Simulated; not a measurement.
**BHO (singlet): correlated methods under varied settings at distance O2–H3 = 0.773 Å**

What do other methods and options give for BHO (singlet) at this geometry, and how long do they take?

Method: the settings change from run to run; program: unnamed code, Gaussian basis.

26 further runs of the same task are left out: 2 for a mislabelled method, 20 that didn't finish, 4 set aside as unsound or not needed.

## (1) The system

The geometry derives from a PBE0/def2-TZVP stationary point (not a proven minimum). One bond is set to the value named and the two fragments are kept rigid.

3 atoms, charge 0, spin multiplicity 1.

Atoms are counted from 1 here; the program's logs count them from 0.

Bond lengths: B1–O2 1.272 Å, O2–H3 0.773 Å. Angles: B1–O2–H3 180.0°.

## (2) CASSCF(2,8)/6-31G

Input file in.yaml:

```yaml
crystal:
  periodic: [false, false, false]
  atoms:
    - {symbol: B, position_ang: [0.000000, 0.000000, 1.105714]}
    - {symbol: O, position_ang: [0.000000, 0.000000, -0.166357]}
    - {symbol: H, position_ang: [0.000000, 0.000000, -0.939357]}
basis:
  gaussian: {orbitals: 6-31G}
correlation: {active_space: {window: {electrons: 2, orbitals: 8}}}
output: {forces: true}
```

The run is started by

```console
$ dft run in.yaml --threads 1 --pin off --events-out ev --progress --plain --max-ram 2393MiB
```

Standard output:

```text
Functional definition: HF
  name "HF"
  cite "Fock, Z. Phys. 61, 126 (1930) doi:10.1007/BF01340294"
  parent pbe
  exchange = exact_x
  correlation = 0
233 factors; integrals over basis functions are off by at most 4.1e-4 eV
mean field evaluation 1: about -2719.8857 eV, gradient 2.8e1 eV
mean field evaluation 2: about -2719.8887 eV, gradient 2.8e1 eV
mean field evaluation 4: about -2721.3450 eV, gradient 1.6e0 eV
mean field evaluation 8: about -2721.3557 eV, gradient 2.2e-4 eV
mean field -2721.35573772 eV, -100.0079787602 hartree, gradient 2.0e-6 eV, S^2 0.000000; 0 other end points of the search recorded, 0 dependent functions left out
reference -2721.35573772 eV, -100.0079787602 hartree; 7, 7 occupied and 13, 13 virtual orbitals, 233 factors
state -2722.23198085 eV, -100.0401801013 hartree
the calculation of the forces begins
Total energy: -2722.23198085 eV, -100.0401801013 hartree
Atom 0 at     0.000000     0.000000     1.105714 Å, force    -0.000000     0.000000     1.671565 eV/Å
Atom 1 at     0.000000     0.000000    -0.166357 Å, force     0.000000    -0.000000    17.139371 eV/Å
Atom 2 at     0.000000     0.000000    -0.939357 Å, force    -0.000000     0.000000   -18.810936 eV/Å
Dipole moment:    -0.000000    -0.000000    -0.597443 e Å
```

Wall time 0.42 s (1 thread of Intel Xeon Platinum 8488C, shared host).

From the report: 64 determinants; active occupations 1.91, 0.04, 0.04, 0.01, 0.00, 0.00, 0.00, 0.00.

## (3) NEVPT4(SD)(6,6)/6-31G*

Edit in.yaml of step 2 so:

```diff
@@ -7,4 +7,4 @@
 basis:
-  gaussian: {orbitals: 6-31G}
-correlation: {active_space: {window: {electrons: 2, orbitals: 8}}}
-output: {forces: true}
+  gaussian: {orbitals: "6-31G*"}
+correlation: {method: fic_nevpt4_sd, electrons: outside_noble_gas, active_space: {window: {electrons: 6, orbitals: 6}}}
+scf: {lower_state_search: off}
```

The command is unchanged.

Standard output, cut to the lines that bear on the results:

```text
Functional definition: HF
  name "HF"
  cite "Fock, Z. Phys. 61, 126 (1930) doi:10.1007/BF01340294"
  parent pbe
[...]
300 factors; integrals over basis functions are off by at most 4.8e-4 eV
[...]
mean field -2722.13963014 eV, -100.0367862750 hartree, gradient 3.2e-6 eV, S^2 0.000000; 0 other end points of the search recorded, 0 dependent functions left out
reference -2722.13963014 eV, -100.0367862750 hartree; 7, 7 occupied and 25, 25 virtual orbitals, 300 factors
state -2724.43370493 eV, -100.1210919688 hartree
state -2724.43370493 eV, -100.1210919688 hartree; corrected -2728.82334230 eV, -100.2824081667 hartree
Total energy: -2728.82334230 eV, -100.2824081667 hartree
Checks for a lower state left out: stability, starts, cluster_reference, orbital_swaps, neighbouring_geometries, increment
```

It took 0.54 s on 1 thread of Intel Xeon Platinum 8488C, shared host.

From the report: 112 determinants; active occupations 1.99, 1.98, 1.98, 0.02, 0.02, 0.01.

## (4) MRCISD+Q(8,5)/6-31G

Input file in.yaml:

```yaml
crystal:
  periodic: [false, false, false]
  atoms:
    - {symbol: B, position_ang: [0.000000, 0.000000, 1.105714]}
    - {symbol: O, position_ang: [0.000000, 0.000000, -0.166357]}
    - {symbol: H, position_ang: [0.000000, 0.000000, -0.939357]}
basis:
  gaussian: {orbitals: 6-31G}
correlation: {method: fic_mrcisd_q, electrons: outside_noble_gas, active_space: {window: {electrons: 8, orbitals: 5}}}
```

Same command.

Standard output, cut to the lines that bear on the results:

```text
Functional definition: HF
  name "HF"
  cite "Fock, Z. Phys. 61, 126 (1930) doi:10.1007/BF01340294"
  parent pbe
[...]
233 factors; integrals over basis functions are off by at most 4.1e-4 eV
[...]
mean field -2721.35573772 eV, -100.0079787602 hartree, gradient 2.0e-6 eV, S^2 0.000000; 0 other end points of the search recorded, 0 dependent functions left out
reference -2721.35573772 eV, -100.0079787602 hartree; 7, 7 occupied and 13, 13 virtual orbitals, 233 factors
state -2721.78368382 eV, -100.0237054891 hartree
contracted CI cycle   1: correlation 0.00000000 eV, 0.0000000000 hartree, residual 1.93e1 eV
contracted CI cycle   2: correlation -3.67974130 eV, -0.1352279984 hartree, residual 3.88e0 eV
contracted CI cycle   3: correlation -3.93288503 eV, -0.1445308591 hartree, residual 1.33e0 eV
contracted CI cycle   4: correlation -3.96390182 eV, -0.1456707052 hartree, residual 4.69e-1 eV
contracted CI cycle   5: correlation -3.96860283 eV, -0.1458434641 hartree, residual 1.80e-1 eV
contracted CI cycle   6: correlation -3.96921227 eV, -0.1458658604 hartree, residual 5.78e-2 eV
contracted CI cycle   7: correlation -3.96926659 eV, -0.1458678566 hartree, residual 1.46e-2 eV
contracted CI cycle   8: correlation -3.96927020 eV, -0.1458679893 hartree, residual 3.81e-3 eV
contracted CI cycle   9: correlation -3.96927046 eV, -0.1458679990 hartree, residual 1.09e-3 eV
contracted CI cycle  10: correlation -3.96927048 eV, -0.1458679998 hartree, residual 3.29e-4 eV
state -2721.78368382 eV, -100.0237054891 hartree; corrected -2725.99103321 eV, -100.1783227275 hartree
WARN: 2 active orbitals are nearly empty or full. The corrections depend on them more than the energy does, and are more stable in an active space without them
Total energy: -2725.99103321 eV, -100.1783227275 hartree
```

Run time: 0.42 s. Hardware: 1 thread of Intel Xeon Platinum 8488C, shared host.

From the report: 13 determinants; active occupations 2.00, 2.00, 2.00, 1.95, 0.05. The report marks this result as in doubt.

## (5) CASCI(6,3)/6-31G

Edit in.yaml of step 4 so:

```diff
@@ -8,2 +8,4 @@
   gaussian: {orbitals: 6-31G}
-correlation: {method: fic_mrcisd_q, electrons: outside_noble_gas, active_space: {window: {electrons: 8, orbitals: 5}}}
+hamiltonian: {pseudopotentials: {relativity: none}}
+correlation: {active_space: {window: {electrons: 6, orbitals: 3}, fixed_orbitals: true}}
+output: {forces: true}
```

Launched as before.

Standard output, cut to the lines that bear on the results:

```text
Functional definition: HF
  name "HF"
  cite "Fock, Z. Phys. 61, 126 (1930) doi:10.1007/BF01340294"
  parent pbe
[...]
233 factors; integrals over basis functions are off by at most 4.1e-4 eV
[...]
mean field -2721.35573772 eV, -100.0079787602 hartree, gradient 2.0e-6 eV, S^2 0.000000; 0 other end points of the search recorded, 0 dependent functions left out
reference -2721.35573772 eV, -100.0079787602 hartree; 7, 7 occupied and 13, 13 virtual orbitals, 233 factors
state -2721.35573772 eV, -100.0079787602 hartree
[...]
Total energy: -2721.35573772 eV, -100.0079787602 hartree
Atom 0 at     0.000000     0.000000     1.105714 Å, force    -0.000000     0.000000     1.216433 eV/Å
Atom 1 at     0.000000     0.000000    -0.166357 Å, force     0.000000    -0.000000    17.638901 eV/Å
Atom 2 at     0.000000     0.000000    -0.939357 Å, force    -0.000000    -0.000000   -18.855334 eV/Å
Dipole moment:    -0.000000     0.000000    -0.678972 e Å
```

Run time: 0.09 s. Hardware: 1 thread of Intel Xeon Platinum 8488C, shared host.

From the report: 1 determinant; active occupations 2.00, 2.00, 2.00. With so small a space the active step adds no correlation: the energy is the mean field's.

## (6) CISDT/STO-3G

Input file in.yaml:

```yaml
crystal:
  periodic: [false, false, false]
  atoms:
    - {symbol: B, position_ang: [0.000000, 0.000000, 1.105714]}
    - {symbol: O, position_ang: [0.000000, 0.000000, -0.166357]}
    - {symbol: H, position_ang: [0.000000, 0.000000, -0.939357]}
basis:
  gaussian: {orbitals: STO-3G, fitting: {mean_field: def2-universal-jkfit}}
correlation: {active_space: {ras: {orbitals: [5, 0, 4], electrons: 10, max_holes: 3, max_particles: 3}, fixed_orbitals: true}}
output: {forces: true}
```

Same command.

Standard output, cut to the lines that bear on the results:

```text
Functional definition: HF
  name "HF"
  cite "Fock, Z. Phys. 61, 126 (1930) doi:10.1007/BF01340294"
  parent pbe
[...]
170 factors; integrals over basis functions are off by at most 5.1e-3 eV
[...]
mean field -2684.09794472 eV, -98.6387801217 hartree, gradient 2.4e-6 eV, S^2 0.000000; 0 other end points of the search recorded, 0 dependent functions left out
reference -2684.09794472 eV, -98.6387801217 hartree; 7, 7 occupied and 4, 4 virtual orbitals, 170 factors
state -2686.53380602 eV, -98.7282963732 hartree
[...]
Total energy: -2686.53380602 eV, -98.7282963732 hartree
Atom 0 at     0.000000     0.000000     1.105714 Å, force     0.000000     0.000000    -0.971216 eV/Å
Atom 1 at     0.000000     0.000000    -0.166357 Å, force     0.000000    -0.000000    27.018677 eV/Å
Atom 2 at     0.000000     0.000000    -0.939357 Å, force    -0.000000     0.000000   -26.047461 eV/Å
Dipole moment:    -0.000000     0.000000    -0.681765 e Å
```

Run time: 0.12 s. Hardware: 1 thread of Intel Xeon Platinum 8488C, shared host.

From the report: 791 determinants.

## (7) NEVPT2(10,7)/6-31G

Input file in.yaml:

```yaml
crystal:
  periodic: [false, false, false]
  atoms:
    - {symbol: B, position_ang: [0.000000, 0.000000, 1.105714]}
    - {symbol: O, position_ang: [0.000000, 0.000000, -0.166357]}
    - {symbol: H, position_ang: [0.000000, 0.000000, -0.939357]}
basis:
  gaussian: {orbitals: 6-31G}
correlation: {method: sc_nevpt2, electrons: outside_noble_gas, active_space: {window: {electrons: 10, orbitals: 7}}}
output: {forces: true}
```

Same command.

Standard output, cut to the lines that bear on the results:

```text
Functional definition: HF
  name "HF"
  cite "Fock, Z. Phys. 61, 126 (1930) doi:10.1007/BF01340294"
  parent pbe
[...]
233 factors; integrals over basis functions are off by at most 4.1e-4 eV
[...]
mean field -2721.35573772 eV, -100.0079787602 hartree, gradient 2.0e-6 eV, S^2 0.000000; 0 other end points of the search recorded, 0 dependent functions left out
reference -2721.35573772 eV, -100.0079787602 hartree; 7, 7 occupied and 13, 13 virtual orbitals, 233 factors
state -2722.65897161 eV, -100.0558717222 hartree
state -2722.65897161 eV, -100.0558717222 hartree; corrected -2725.12673617 eV, -100.1465603969 hartree
[...]
Total energy: -2725.12673617 eV, -100.1465603969 hartree
Atom 0 at     0.000000     0.000000     1.105714 Å, force     0.000000     0.000000     1.762039 eV/Å
Atom 1 at     0.000000     0.000000    -0.166357 Å, force     0.000000     0.000000    18.300990 eV/Å
Atom 2 at     0.000000     0.000000    -0.939357 Å, force    -0.000000    -0.000000   -20.063030 eV/Å
Dipole moment:    -0.000000     0.000000    -0.765642 e Å
```

Wall time 0.33 s (1 thread of Intel Xeon Platinum 8488C, shared host).

From the report: 113 determinants; active occupations 2.00, 2.00, 2.00, 1.98, 1.98, 0.02, 0.02.

## (8) MP2 on RHF/def2-SVPD

Input file in.yaml:

```yaml
crystal:
  periodic: [false, false, false]
  atoms:
    - {symbol: B, position_ang: [0.000000, 0.000000, 1.105714]}
    - {symbol: O, position_ang: [0.000000, 0.000000, -0.166357]}
    - {symbol: H, position_ang: [0.000000, 0.000000, -0.939357]}
basis:
  gaussian: {orbitals: def2-SVPD}
magnetization: {spin_polarized: false}
correlation: {method: mp2, electrons: outside_noble_gas}
```

Launched as before.

Standard output:

```text
Functional definition: HF
  name "HF"
  cite "Fock, Z. Phys. 61, 126 (1930) doi:10.1007/BF01340294"
  parent pbe
  exchange = exact_x
  correlation = 0
499 factors; integrals over basis functions are off by at most 7.0e-4 eV
mean field evaluation 1: about -2718.5995 eV, gradient 3.2e1 eV
mean field evaluation 2: about -2718.6006 eV, gradient 3.2e1 eV
mean field evaluation 4: about -2720.4422 eV, gradient 2.1e0 eV
mean field evaluation 8: about -2720.4601 eV, gradient 7.2e-2 eV
mean field -2720.46014869 eV, -99.9750664703 hartree, gradient 1.2e-6 eV, S^2 0.000000; 0 other end points of the search recorded, 0 dependent functions left out
2 core orbitals not correlated: weight in the atoms' cores, before any rotation towards them, 1.000 or more for the frozen orbitals, at most 0.000 for the correlated occupied ones
reference -2720.46014869 eV, -99.9750664703 hartree; 5, 5 occupied and 44, 44 virtual orbitals, 499 factors
second order -6.85054621 eV of doubles, -0.00000000 eV of singles
Total energy: -2727.31069490 eV, -100.2268194000 hartree
```

Run time: 0.15 s. Hardware: 1 thread of Intel Xeon Platinum 8488C, shared host.

## (9) CASCI(6,5)/6-31G

Edit in.yaml of step 8 so:

```diff
@@ -7,4 +7,3 @@
 basis:
-  gaussian: {orbitals: def2-SVPD}
-magnetization: {spin_polarized: false}
-correlation: {method: mp2, electrons: outside_noble_gas}
+  gaussian: {orbitals: 6-31G}
+correlation: {active_space: {window: {electrons: 6, orbitals: 5}, fixed_orbitals: true}}
```

Same command.

Standard output:

```text
Functional definition: HF
  name "HF"
  cite "Fock, Z. Phys. 61, 126 (1930) doi:10.1007/BF01340294"
  parent pbe
  exchange = exact_x
  correlation = 0
233 factors; integrals over basis functions are off by at most 4.1e-4 eV
mean field evaluation 1: about -2719.8857 eV, gradient 2.8e1 eV
mean field evaluation 2: about -2719.8887 eV, gradient 2.8e1 eV
mean field evaluation 4: about -2721.3450 eV, gradient 1.6e0 eV
mean field evaluation 8: about -2721.3557 eV, gradient 2.2e-4 eV
mean field -2721.35573772 eV, -100.0079787602 hartree, gradient 2.0e-6 eV, S^2 0.000000; 0 other end points of the search recorded, 0 dependent functions left out
reference -2721.35573772 eV, -100.0079787602 hartree; 7, 7 occupied and 13, 13 virtual orbitals, 233 factors
state -2722.06858512 eV, -100.0341754189 hartree
Total energy: -2722.06858512 eV, -100.0341754189 hartree
```

It took 0.06 s on 1 thread of Intel Xeon Platinum 8488C, shared host.

From the report: 28 determinants; active occupations 1.99, 1.99, 1.93, 0.04, 0.04.

## (10) NEVPT4(SD)(2,2)/6-31G

Edit in.yaml of step 9 so:

```diff
@@ -8,2 +8,4 @@
   gaussian: {orbitals: 6-31G}
-correlation: {active_space: {window: {electrons: 6, orbitals: 5}, fixed_orbitals: true}}
+hamiltonian: {pseudopotentials: {relativity: none}}
+correlation: {method: fic_nevpt4_sd, electrons: valence, active_space: {window: {electrons: 2, orbitals: 2}}}
+scf: {lower_state_search: off}
```

Same command.

Standard output, cut to the lines that bear on the results:

```text
Functional definition: HF
  name "HF"
  cite "Fock, Z. Phys. 61, 126 (1930) doi:10.1007/BF01340294"
  parent pbe
[...]
233 factors; integrals over basis functions are off by at most 4.1e-4 eV
[...]
mean field -2721.35573772 eV, -100.0079787602 hartree, gradient 2.0e-6 eV, S^2 0.000000; 0 other end points of the search recorded, 0 dependent functions left out
reference -2721.35573772 eV, -100.0079787602 hartree; 7, 7 occupied and 13, 13 virtual orbitals, 233 factors
state -2721.73134504 eV, -100.0217820744 hartree
state -2721.73134504 eV, -100.0217820744 hartree; corrected -2725.86147027 eV, -100.1735613770 hartree
Total energy: -2725.86147027 eV, -100.1735613770 hartree
Checks for a lower state left out: stability, starts, cluster_reference, orbital_swaps, neighbouring_geometries, increment
```

It took 0.21 s on 1 thread of Intel Xeon Platinum 8488C, shared host.

From the report: 2 determinants; active occupations 1.95, 0.05.

## (11) The runs in one table

Where basis and cores are those of an earlier FCI/6-31G run (-2726.0802 eV), and the state is the same kind, the miss against it is given. † marks a result that the program doubts.

| level | correlated | functions | energy (eV) | from FCI (meV) | time |
| --- | --- | --- | --- | --- | --- |
| CASSCF(2,8)/6-31G |  | 20 | -2722.2320 | 3848.3 | 0.42 s |
| NEVPT4(SD)(6,6)/6-31G* | outside noble gas | 32 | -2728.8233 |  | 0.54 s |
| MRCISD+Q(8,5)/6-31G † | outside noble gas | 20 | -2725.9910 | 89.2 | 0.42 s |
| CASCI(6,3)/6-31G |  | 20 | -2721.3557 |  | 0.09 s |
| CISDT/STO-3G | valence | 11 | -2686.5338 |  | 0.12 s |
| NEVPT2(10,7)/6-31G | outside noble gas | 20 | -2725.1267 | 953.5 | 0.33 s |
| MP2 on RHF/def2-SVPD | outside noble gas | 51 | -2727.3107 |  | 0.15 s |
| CASCI(6,5)/6-31G |  | 20 | -2722.0686 | 4011.6 | 0.06 s |
| NEVPT4(SD)(2,2)/6-31G | valence | 20 | -2725.8615 |  | 0.21 s |

## (12) What came out

```
quantity                           value
    runs                               9
quickest        CASCI(6,5)/6-31G, 0.06 s
 slowest  NEVPT4(SD)(6,6)/6-31G*, 0.54 s
```

In words: Total energies in different bases, with other cores or another treatment of relativity can't be set against each other. NEVPT4(SD)(6,6)/6-31G* took 9 times as long as CASCI(6,5)/6-31G; the jobs differ in more than the method. Among the correlated runs with a miss given, it spans +89 to +953 meV. Hartree-Fock, CASSCF and CASCI lack dynamic correlation by design.
